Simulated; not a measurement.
In plane-wave PAW LDA, W in the bcc (W type) structure (Im-3m) relaxes to a = 3.136 Å.

Electronic character: metallic (no gap).

Measured, for comparison: a (Å) 3.160 [static lattice; 0 K; as given in Daniel Mejia-Rodriguez, S. B. Trickey, Physical review. B. (2018), arXiv:1807.09216] against 3.136. The calculation is for a static lattice.

Symmetry was held in the LDA relaxation. No spin polarisation was allowed. Spin–orbit coupling is left out wherever it is not named.

Potentials: the earlier of the program's two PAW sets. The files were generated under PBE; for other functionals the program regenerates the frozen cores, and for LDA and PBEsol the local potential too.
